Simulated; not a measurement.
Question: MgS (rock salt, Fm-3m) is relaxed with PBE (plane waves, PAW). What lattice parameters of the conventional cell result?

Answer: a = 5.230 Å.

Question: Is it a metal or does it have a gap at this level?

Answer: A gap of 2.76 eV, indirect.

Measured, for comparison: a (Å) 5.188 [static lattice; 0 K; as given in Tamar Goldzak, Xiao Wang, Hong-Zhou Ye et al., The Journal of Chemical Physics (2022), arXiv:2208.04865] against 5.230. The calculation is for a static lattice.

Symmetry was held in the PBE relaxation; phonons on a q-mesh show no instability.

Potentials: the later of the program's two PAW sets.
